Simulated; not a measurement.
# C₃H₃ClO: single points with varied inputs, part 2 of 2

Gaussian basis; the settings change from run to run. Earlier steps stand in the parts before.

## 7. B97M-V/6-31G

This run has relativity set to scalar.

in.yaml reads:

```yaml
crystal:
  periodic: [false, false, false]
  atoms:
    - {symbol: C, position_ang: [-0.507237, 1.639329, -0.046762]}
    - {symbol: C, position_ang: [-0.156509, 0.389005, -0.028135]}
    - {symbol: C, position_ang: [0.159267, -0.871628, 0.022468]}
    - {symbol: O, position_ang: [1.278952, -1.357075, 0.598291]}
    - {symbol: Cl, position_ang: [-0.916248, -2.079443, -0.621294]}
    - {symbol: H, position_ang: [-0.284737, 2.280406, -0.895926]}
    - {symbol: H, position_ang: [-1.034156, 2.093623, 0.788809]}
    - {symbol: H, position_ang: [1.552866, -2.151417, 0.126549]}
basis:
  gaussian: {orbitals: 6-31G}
hamiltonian: {xc: {name: B97M-V}, pseudopotentials: {relativity: scalar}}
output: {forces: true}
```

Run with:

```
$ dft run in.yaml --threads 2 --pin off --events-out ev --progress --plain --max-ram 4352MiB
```

Output, cut to the lines that bear on the results:

```text
Functional definition: B97M-V
  name "B97M-V"
  cite "Mardirossian & Head-Gordon, J. Chem. Phys. 142, 074111 (2015) doi:10.1063/1.4907719"
  cite "Becke, J. Chem. Phys. 107, 8554 (1997) doi:10.1063/1.475007"
  cite "Vydrov & Van Voorhis, J. Chem. Phys. 133, 244103 (2010) doi:10.1063/1.3521275"
  # Of w^i u^j: cxij and so on, Table III.
[...]
  gx(w, u) = cx00 + cx01*u + cx02*u^2 + (cx10 + cx11*u)*w
  gss(w, u) = css00 + css02*u^2 + css10*w + (css32*w^3 + css42*w^4)*u^2
  gos(w, u) = cos00 + cos01*u + cos03*u^3 + cos10*w + cos32*w^3*u^2
[...]
      + integral(e_c_pw_mod_opposite_spin*gos(b97_w_opposite, b97_u_opposite)) + vv10(b, c)
693 factors; integrals over basis functions are off by at most 2.5e-4 eV
[...]
mean field -17757.30721447 eV, -652.5690037966 hartree, gradient 1.5e-5 eV, S^2 0.000000; 0 other end points of the search recorded, 0 dependent functions left out
[...]
reference -17757.30725038 eV, -652.5690051164 hartree; 23, 23 occupied and 32, 32 virtual orbitals, 693 factors
Total energy: -17757.30725038 eV, -652.5690051164 hartree
Relativity: scalar
Atom 0 at    -0.507237     1.639329    -0.046762 Å, force    -0.089968     0.312031    -0.005134 eV/Å
Atom 1 at    -0.156509     0.389005    -0.028135 Å, force     0.121507    -0.101797     0.092600 eV/Å
Atom 2 at     0.159267    -0.871628     0.022468 Å, force     0.053088     1.853077     0.096603 eV/Å
Atom 3 at     1.278952    -1.357075     0.598291 Å, force     0.783069    -0.161296     0.652630 eV/Å
Atom 4 at    -0.916248    -2.079443    -0.621294 Å, force    -1.272547    -1.505190    -0.730419 eV/Å
Atom 5 at    -0.284737     2.280406    -0.895926 Å, force    -0.069287     0.043418     0.092168 eV/Å
Atom 6 at    -1.034156     2.093623     0.788809 Å, force     0.037431     0.081865    -0.090822 eV/Å
Atom 7 at     1.552866    -2.151417     0.126549 Å, force     0.436707    -0.522109    -0.107626 eV/Å
Dipole moment:     0.097760     0.060072    -0.158661 e Å
```

Wall time 4.2 s (2 threads of Arm Neoverse V1, shared host).

Largest force 2.102 eV/Å, dipole 0.94 D.

## 8. RPBE/x2c-TZVPPall

Options: unrestricted orbitals, atoms shaken by 0.03 Å, density fitting with def2-universal-jkfit, a grid of angular degree 47, D4 dispersion, relativity set to none.

in.yaml reads:

```yaml
crystal:
  periodic: [false, false, false]
  atoms:
    - {symbol: C, position_ang: [-0.478564, 1.670999, -0.041471]}
    - {symbol: C, position_ang: [-0.156725, 0.334480, -0.016071]}
    - {symbol: C, position_ang: [0.203632, -0.856469, 0.044093]}
    - {symbol: O, position_ang: [1.321680, -1.340849, 0.620378]}
    - {symbol: Cl, position_ang: [-0.912833, -2.078125, -0.684679]}
    - {symbol: H, position_ang: [-0.274268, 2.301691, -0.910512]}
    - {symbol: H, position_ang: [-0.997173, 2.076708, 0.773538]}
    - {symbol: H, position_ang: [1.578883, -2.154015, 0.171285]}
basis:
  gaussian: {orbitals: x2c-TZVPPall, fitting: {mean_field: def2-universal-jkfit}, final_grid: {core_spheres: 20, valence_spheres: 16, degree: 47}}
magnetization: {spin_polarized: true, initial_magnetization: 0}
hamiltonian: {xc: {name: RPBE}, dispersion: d4, pseudopotentials: {relativity: none}}
```

Launched as before.

Output, cut to the lines that bear on the results:

```text
Functional definition: RPBE
  name "RPBE"
  cite "Hammer, Hansen & Nørskov, Phys. Rev. B 59, 7413 (1999) doi:10.1103/PhysRevB.59.7413"
  cite "Perdew, Burke & Ernzerhof, Phys. Rev. Lett. 77, 3865 (1996) doi:10.1103/PhysRevLett.77.3865"
[...]
484 factors; integrals over basis functions are off by at most 1.4e0 eV
[...]
mean field -17721.97660459 eV, -651.2706278314 hartree, gradient 6.3e-5 eV, S^2 0.000000; 0 other end points of the search recorded, 0 dependent functions left out
reference -17721.97664073 eV, -651.2706291597 hartree; 23, 23 occupied and 185, 185 virtual orbitals, 484 factors
WARN: the results are in doubt because the basis set is contracted for relativity, which is off
Total energy: -17722.58821658 eV, -651.2931041575 hartree
In doubt: the basis set is contracted for relativity, which is off
```

Run time: 6 s. Hardware: 2 threads of Arm Neoverse V1, shared host.

⟨S²⟩ 0.000. The log holds a warning on this run.

## 9. SPW92/def2-mTZVP

Options: charge +1, multiplicity 2, atoms shaken by 0.08 Å, finite nuclei.

in.yaml reads:

```yaml
crystal:
  periodic: [false, false, false]
  atoms:
    - {symbol: C, position_ang: [-0.634267, 1.643796, -0.011069]}
    - {symbol: C, position_ang: [-0.102893, 0.334186, 0.092487]}
    - {symbol: C, position_ang: [0.158302, -0.781912, 0.287248]}
    - {symbol: O, position_ang: [1.404718, -1.480621, 0.496824]}
    - {symbol: Cl, position_ang: [-0.895919, -1.976802, -0.692030]}
    - {symbol: H, position_ang: [-0.266393, 2.256648, -0.822685]}
    - {symbol: H, position_ang: [-1.288512, 2.120584, 0.884052]}
    - {symbol: H, position_ang: [1.479119, -2.144285, 0.081066]}
basis:
  gaussian: {orbitals: def2-mTZVP, nuclear_model: gaussian}
total_charge: 1
magnetization: {spin_polarized: true, initial_magnetization: 1}
hamiltonian: {xc: {name: SPW92}}
```

The command is unchanged.

Output:

```text
Functional definition: SPW92
  name "SPW92"
  cite "Dirac, Proc. Camb. Phil. Soc. 26, 376 (1930) doi:10.1017/S0305004100016108"
  cite "Slater, Phys. Rev. 81, 385 (1951) doi:10.1103/PhysRev.81.385"
  cite "Perdew & Wang, Phys. Rev. B 45, 13244 (1992) doi:10.1103/PhysRevB.45.13244"
  exchange = slater_x
  correlation = pw_c
1065 factors; their error is unknown
mean field evaluation 1: about -17599.3336 eV, gradient 8.4e1 eV
mean field evaluation 2: about -17402.3229 eV, gradient 2.0e2 eV
mean field evaluation 4: about -17554.7075 eV, gradient 1.1e2 eV
mean field evaluation 8: about -17632.0135 eV, gradient 4.0e0 eV
mean field evaluation 16: about -17632.0771 eV, gradient 2.6e-3 eV
mean field evaluation 32: about -17630.1549 eV, gradient 1.0e1 eV
mean field -17632.07709385 eV, -647.9668817478 hartree, gradient 2.0e-5 eV, S^2 0.752338; 5 other end points of the search recorded, 0 dependent functions left out
reference -17632.07712590 eV, -647.9668829256 hartree; 23, 22 occupied and 89, 90 virtual orbitals, 1065 factors
Total energy: -17632.07712590 eV, -647.9668829256 hartree
```

It took 2.7 s on 2 threads of Arm Neoverse V1, shared host.

⟨S²⟩ 0.752.

## 10. PBE0/cc-pVTZ

Set apart from the defaults: multiplicity 3, atoms shaken by 0.03 Å, D4 dispersion, high accuracy.

in.yaml reads:

```yaml
crystal:
  periodic: [false, false, false]
  atoms:
    - {symbol: C, position_ang: [-0.495561, 1.673013, -0.076721]}
    - {symbol: C, position_ang: [-0.196889, 0.424414, -0.065284]}
    - {symbol: C, position_ang: [0.117687, -0.879472, 0.025095]}
    - {symbol: O, position_ang: [1.293257, -1.343456, 0.615261]}
    - {symbol: Cl, position_ang: [-0.890396, -2.069060, -0.619331]}
    - {symbol: H, position_ang: [-0.281176, 2.276431, -0.882675]}
    - {symbol: H, position_ang: [-1.059332, 2.045229, 0.784082]}
    - {symbol: H, position_ang: [1.526764, -2.173573, 0.143186]}
basis:
  gaussian: {orbitals: cc-pVTZ}
magnetization: {spin_polarized: true, initial_magnetization: 2}
hamiltonian: {xc: {name: PBE0}, dispersion: d4}
accuracy: high
output: {forces: true}
```

The command is unchanged.

Output, cut to the lines that bear on the results:

```text
Functional definition: PBE0
  name "PBE0"
  cite "Adamo & Barone, J. Chem. Phys. 110, 6158 (1999) doi:10.1063/1.478522"
  cite "Perdew, Burke & Ernzerhof, Phys. Rev. Lett. 77, 3865 (1996) doi:10.1103/PhysRevLett.77.3865"
  parent pbe
[...]
3406 factors; integrals over basis functions are off by at most 5.5e-9 eV
[...]
mean field -17715.60588636 eV, -651.0365082549 hartree, gradient 2.5e-8 eV, S^2 2.010993; 4 other end points of the search recorded, 0 dependent functions left out
[...]
reference -17715.60588904 eV, -651.0365083531 hartree; 24, 22 occupied and 172, 174 virtual orbitals, 3406 factors
Total energy: -17715.74054445 eV, -651.0414568482 hartree
Atom 0 at    -0.495561     1.673013    -0.076721 Å, force    -1.565084     1.593555     1.787441 eV/Å
Atom 1 at    -0.196889     0.424414    -0.065284 Å, force     1.476634    -2.674853     0.453337 eV/Å
Atom 2 at     0.117687    -0.879472     0.025095 Å, force     2.326901     0.788011     1.452661 eV/Å
Atom 3 at     1.293257    -1.343456     0.615261 Å, force    -1.453257     0.200742    -2.248645 eV/Å
Atom 4 at    -0.890396    -2.069060    -0.619331 Å, force    -1.206168    -1.874976    -0.099973 eV/Å
Atom 5 at    -0.281176     2.276431    -0.882675 Å, force     1.183229     1.780529    -1.178898 eV/Å
Atom 6 at    -1.059332     2.045229     0.784082 Å, force    -0.822472     0.097919    -0.695750 eV/Å
Atom 7 at     1.526764    -2.173573     0.143186 Å, force     0.060216     0.089072     0.529826 eV/Å
Dipole moment:     0.111105    -0.283065    -0.117796 e Å
```

Run time: 79 s. Hardware: 2 threads of Arm Neoverse V1, shared host; peak memory 1.3 GiB.

Largest force 3.089 eV/Å, dipole 1.57 D, ⟨S²⟩ 2.011.

## 11. All runs side by side

```
                level  charge  multiplicity  geometry  functions  energy (eV)   time
         BLYP/cc-pVDZ       0             1   relaxed         89   -17726.324  1.1 s
      RPA/aug-cc-pVDZ       0             1   relaxed        146   -17700.444   11 s
B2GP-PLYP/aug-cc-pVDZ       0             1   relaxed        146   -17716.708   23 s
  r2SCAN50/def2-TZVPP       0             1   relaxed        208   -17724.514   31 s
          BHLYP/6-31G       0             1    shaken         55   -17721.319  1.1 s
         B97M-V/6-31G       0             1   relaxed         55   -17757.307  4.2 s
    RPBE/x2c-TZVPPall       0             1    shaken        208   -17722.588    6 s
     SPW92/def2-mTZVP       1             2    shaken        112   -17632.077  2.7 s
         PBE0/cc-pVTZ       0             3    shaken        196   -17715.741   79 s
```

## 12. Results

The summary covers parts 1 to 2.

```
                                         quantity                value
                                             runs                    9
                                         quickest  BLYP/cc-pVDZ, 1.1 s
                                          slowest   PBE0/cc-pVTZ, 79 s
spread of total energies, same state and geometry              56.9 eV
                  dipole, same state and geometry       0.73 to 0.94 D
```

Run time spans a factor of 69, from BLYP/cc-pVDZ to PBE0/cc-pVTZ. The jobs differ in tasks and options as well as level. Total energies at one charge and spin differ by 57 eV between levels, so only differences within one level mean anything. Some of these runs are scalar-relativistic and others not, which shifts the totals of all-electron atoms past neon by eV; core potentials, where a basis has them, take the core out of the total altogether. At the PBE0-D4/def2-TZVP geometry and in the same state, runs without warnings or point charges leave forces up to 2.10 eV/Å (B97M-V/6-31G), against 3.2 eV/Å where the atoms were moved. At that geometry and state the dipole changes by 28 % between the lowest and highest value.
